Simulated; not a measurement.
# The cluster Mg₂H₄: single points with varied inputs

How do the results and run time of the cluster Mg₂H₄ respond when the settings are drawn wide?

The runs use an electronic-structure code, Gaussian basis; the settings change from run to run.

## 1. The geometry

An earlier r2SCAN-D4 in a triple-zeta def2 set relaxation fixed the geometry.

6 atoms, charge 0, spin multiplicity 1.

Atoms are counted from 1 here; the program's logs count them from 0.

Bond lengths: Mg1–Mg2 2.785 Å, Mg1–H4 1.878 Å, Mg1–H5 1.700 Å, Mg1–H6 1.879 Å, Mg2–H3 1.700 Å, Mg2–H4 1.878 Å, Mg2–H6 1.878 Å. Angles: Mg2–Mg1–H4 42.1°, Mg2–Mg1–H5 179.7°, Mg2–Mg1–H6 42.1°, H4–Mg1–H5 137.9°, H4–Mg1–H6 84.3°, H5–Mg1–H6 137.9°, Mg1–Mg2–H3 179.7°, Mg1–Mg2–H4 42.1°, Mg1–Mg2–H6 42.2°, H3–Mg2–H4 137.8°, H3–Mg2–H6 137.8°, H4–Mg2–H6 84.3°, Mg1–H4–Mg2 95.7°, Mg1–H6–Mg2 95.7°.

## 2. PBE-QIDH/6-31G

File in.yaml:

```yaml
crystal:
  periodic: [false, false, false]
  atoms:
    - {symbol: Mg, position_ang: [0.197109, -0.394951, 1.320974]}
    - {symbol: Mg, position_ang: [-0.197661, 0.391775, -1.321354]}
    - {symbol: H, position_ang: [-0.437803, 0.879102, -2.931896]}
    - {symbol: H, position_ang: [-1.225670, 0.173403, 0.234479]}
    - {symbol: H, position_ang: [0.438874, -0.867748, 2.935512]}
    - {symbol: H, position_ang: [1.225151, -0.181591, -0.237706]}
basis:
  gaussian: {orbitals: 6-31G}
hamiltonian: {xc: {name: PBE-QIDH}}
scf: {omitted_lower_state_checks: [starts]}
output: {forces: true}
```

Launch:

```
$ dft run in.yaml --threads 4 --pin off --events-out ev --progress --plain --max-ram 3916MiB
```

What it wrote, shortened:

```text
Functional definition: PBE-QIDH
  name "PBE-QIDH"
  cite "Brémond, Sancho-García, Pérez-Jiménez & Adamo, J. Chem. Phys. 141, 031101 (2014) doi:10.1063/1.4890314"
  cite "Perdew, Burke & Ernzerhof, Phys. Rev. Lett. 77, 3865 (1996) doi:10.1103/PhysRevLett.77.3865"
[...]
392 factors; integrals over basis functions are off by at most 9.1e-5 eV
[...]
mean field -10939.50165943 eV, -402.0192709235 hartree, gradient 1.8e-6 eV, S^2 0.000000; 0 other end points of the search recorded, 0 dependent functions left out
2 core orbitals not correlated: weight in the atoms' cores, before any rotation towards them, 1.000 or more for the frozen orbitals, at most 0.000 for the correlated occupied ones
reference -10939.50167857 eV, -402.0192716271 hartree; 12, 12 occupied and 20, 20 virtual orbitals, 392 factors
second order -1.89952441 eV of doubles, -0.00000000 eV of singles
[...]
Total energy: -10940.13485338 eV, -402.0425403718 hartree
Atom 0 at     0.197109    -0.394951     1.320974 Å, force     0.041505    -0.077923     0.258961 eV/Å
Atom 1 at    -0.197661     0.391775    -1.321354 Å, force    -0.038097     0.079004    -0.267696 eV/Å
Atom 2 at    -0.437803     0.879102    -2.931896 Å, force    -0.026518     0.052173    -0.176832 eV/Å
Atom 3 at    -1.225670     0.173403     0.234479 Å, force    -0.057095     0.008193     0.014269 eV/Å
Atom 4 at     0.438874    -0.867748     2.935512 Å, force     0.026539    -0.053208     0.176878 eV/Å
Atom 5 at     1.225151    -0.181591    -0.237706 Å, force     0.053666    -0.008239    -0.005580 eV/Å
Dipole moment:    -0.000846    -0.005318    -0.000402 e Å
Checks for a lower state left out: starts
```

Run time: 0.75 s. Hardware: 4 threads of Arm Neoverse V1, shared host.

Largest force 0.282 eV/Å, dipole 0.03 D.

## 3. wB97/def2-mTZVPP

Set apart from the defaults: atoms shaken by 0.08 Å, relativity set to none.

File in.yaml:

```yaml
crystal:
  periodic: [false, false, false]
  atoms:
    - {symbol: Mg, position_ang: [0.125068, -0.409536, 1.337327]}
    - {symbol: Mg, position_ang: [-0.104835, 0.344070, -1.332062]}
    - {symbol: H, position_ang: [-0.567397, 0.786714, -2.899578]}
    - {symbol: H, position_ang: [-1.385215, 0.109547, 0.179485]}
    - {symbol: H, position_ang: [0.479865, -0.896105, 2.957618]}
    - {symbol: H, position_ang: [1.229829, -0.133464, -0.044209]}
basis:
  gaussian: {orbitals: def2-mTZVPP}
hamiltonian: {xc: {name: wB97}, pseudopotentials: {relativity: none}}
scf: {omitted_lower_state_checks: [starts]}
output: {forces: true}
```

The command is unchanged.

What it wrote, shortened:

```text
Functional definition: wB97
  name "wB97"
  cite "Chai & Head-Gordon, J. Chem. Phys. 128, 084106 (2008) doi:10.1063/1.2834918"
  cite "Becke, J. Chem. Phys. 107, 8554 (1997) doi:10.1063/1.475007"
[...]
  # The coefficients of nought are those of the uniform gas.
[...]
      + integral(e_c_pw_opposite_spin*poly(b97_u_opposite, 1, cos1, cos2, cos3, cos4))
[...]
602 factors; their error is unknown
192 factors; integrals over basis functions are off by at most 6.1e-5 eV
[...]
mean field -10951.68589907 eV, -402.4670334715 hartree, gradient 1.8e-5 eV, S^2 0.000000; 0 other end points of the search recorded, 0 dependent functions left out
[...]
reference -10951.68588131 eV, -402.4670328190 hartree; 14, 14 occupied and 34, 34 virtual orbitals, 602 factors
Total energy: -10951.68588131 eV, -402.4670328190 hartree
Atom 0 at     0.125068    -0.409536     1.337327 Å, force    -0.434358    -0.061875     0.615578 eV/Å
Atom 1 at    -0.104835     0.344070    -1.332062 Å, force    -0.462122    -0.006246     0.357269 eV/Å
Atom 2 at    -0.567397     0.786714    -2.899578 Å, force     0.249196    -0.051446     0.092483 eV/Å
Atom 3 at    -1.385215     0.109547     0.179485 Å, force     0.840232    -0.148946     0.016081 eV/Å
Atom 4 at     0.479865    -0.896105     2.957618 Å, force    -0.177739     0.120510    -0.404148 eV/Å
Atom 5 at     1.229829    -0.133464    -0.044209 Å, force    -0.015209     0.148003    -0.677263 eV/Å
Dipole moment:     0.138814     0.011391    -0.119505 e Å
Checks for a lower state left out: starts
```

It took 1.1 s on 4 threads of Arm Neoverse V1, shared host.

Largest force 0.853 eV/Å, dipole 0.88 D.

## 4. B2PLYP/6-31++G**

This run has a grid of angular degree 23.

File in.yaml:

```yaml
crystal:
  periodic: [false, false, false]
  atoms:
    - {symbol: Mg, position_ang: [0.197109, -0.394951, 1.320974]}
    - {symbol: Mg, position_ang: [-0.197661, 0.391775, -1.321354]}
    - {symbol: H, position_ang: [-0.437803, 0.879102, -2.931896]}
    - {symbol: H, position_ang: [-1.225670, 0.173403, 0.234479]}
    - {symbol: H, position_ang: [0.438874, -0.867748, 2.935512]}
    - {symbol: H, position_ang: [1.225151, -0.181591, -0.237706]}
basis:
  gaussian: {orbitals: "6-31++G**", final_grid: {core_spheres: 8, valence_spheres: 7, degree: 23}}
hamiltonian: {xc: {name: B2PLYP}}
scf: {omitted_lower_state_checks: [starts]}
```

Launched as before.

What it wrote, shortened:

```text
Functional definition: B2PLYP
  name "B2PLYP"
  cite "Grimme, J. Chem. Phys. 124, 034108 (2006) doi:10.1063/1.2148954"
  cite "Becke, Phys. Rev. A 38, 3098 (1988) doi:10.1103/PhysRevA.38.3098"
  cite "Lee, Yang & Parr, Phys. Rev. B 37, 785 (1988) doi:10.1103/PhysRevB.37.785"
[...]
572 factors; integrals over basis functions are off by at most 5.8e-4 eV
[...]
mean field -10944.79811537 eV, -402.2139120893 hartree, gradient 2.3e-6 eV, S^2 0.000000; 0 other end points of the search recorded, 0 dependent functions left out
2 core orbitals not correlated: weight in the atoms' cores, before any rotation towards them, 1.000 or more for the frozen orbitals, at most 0.000 for the correlated occupied ones
reference -10944.79827610 eV, -402.2139179960 hartree; 12, 12 occupied and 56, 56 virtual orbitals, 572 factors
second order -3.68077251 eV of doubles, -0.00000000 eV of singles
Total energy: -10945.79208468 eV, -402.2504397876 hartree
Checks for a lower state left out: starts
```

It took 0.55 s on 4 threads of Arm Neoverse V1, shared host.

## 5. PBEsol/6-31G*

This run has D3(BJ) dispersion, the search for lower states set to light.

in.yaml, as its differences from that of step 4:

```diff
@@ -10,4 +10,4 @@
 basis:
-  gaussian: {orbitals: "6-31++G**", final_grid: {core_spheres: 8, valence_spheres: 7, degree: 23}}
-hamiltonian: {xc: {name: B2PLYP}}
-scf: {omitted_lower_state_checks: [starts]}
+  gaussian: {orbitals: "6-31G*"}
+hamiltonian: {xc: {name: PBEsol}, dispersion: d3bj}
+scf: {lower_state_search: light}
```

Same command.

What it wrote:

```text
Functional definition: PBEsol
  name "PBEsol"
  cite "Perdew et al., Phys. Rev. Lett. 100, 136406 (2008) doi:10.1103/PhysRevLett.100.136406"
  cite "Perdew, Burke & Ernzerhof, Phys. Rev. Lett. 77, 3865 (1996) doi:10.1103/PhysRevLett.77.3865"
  parent pbesol
  exchange = pbesol_x
  correlation = pbesol_c
604 factors; their error is unknown
mean field evaluation 1: about -10918.6087 eV, gradient 1.9e1 eV
mean field evaluation 2: about -10919.2818 eV, gradient 1.3e1 eV
mean field evaluation 4: about -10920.2453 eV, gradient 1.8e-1 eV
mean field evaluation 8: about -10920.1971 eV, gradient 5.6e-2 eV
mean field -10920.19715805 eV, -401.3098435830 hartree, gradient 4.8e-5 eV, S^2 0.000000; 0 other end points of the search recorded, 0 dependent functions left out
reference -10920.19721713 eV, -401.3098457541 hartree; 14, 14 occupied and 32, 32 virtual orbitals, 604 factors
Total energy: -10920.23441157 eV, -401.3112126245 hartree
```

Run time: 0.3 s. Hardware: 4 threads of Arm Neoverse V1, shared host.

## 6. The runs in one table

| level | charge | multiplicity | geometry | functions | energy (eV) | time |
| --- | --- | --- | --- | --- | --- | --- |
| PBE-QIDH/6-31G | 0 | 1 | relaxed | 34 | -10940.135 | 0.75 s |
| wB97/def2-mTZVPP | 0 | 1 | shaken | 48 | -10951.686 | 1.1 s |
| B2PLYP/6-31++G** | 0 | 1 | relaxed | 70 | -10945.792 | 0.55 s |
| PBEsol/6-31G* | 0 | 1 | relaxed | 46 | -10920.234 | 0.3 s |

## 7. Results

| quantity | value |
| --- | --- |
| runs | 4 |
| quickest | PBEsol/6-31G*, 0.3 s |
| slowest | wB97/def2-mTZVPP, 1.1 s |
| spread of total energies, same state and geometry | 25.6 eV |

In words: wB97/def2-mTZVPP took 4 times as long as PBEsol/6-31G*. The jobs differ in tasks and options as well as level. Total energies at one charge and spin differ by 26 eV between levels, so only differences within one level mean anything. At the r2SCAN-D4/def2-TZVP geometry and in the same state, runs without warnings or point charges leave forces up to 0.28 eV/Å (PBE-QIDH/6-31G), against 0.9 eV/Å where the atoms were moved.
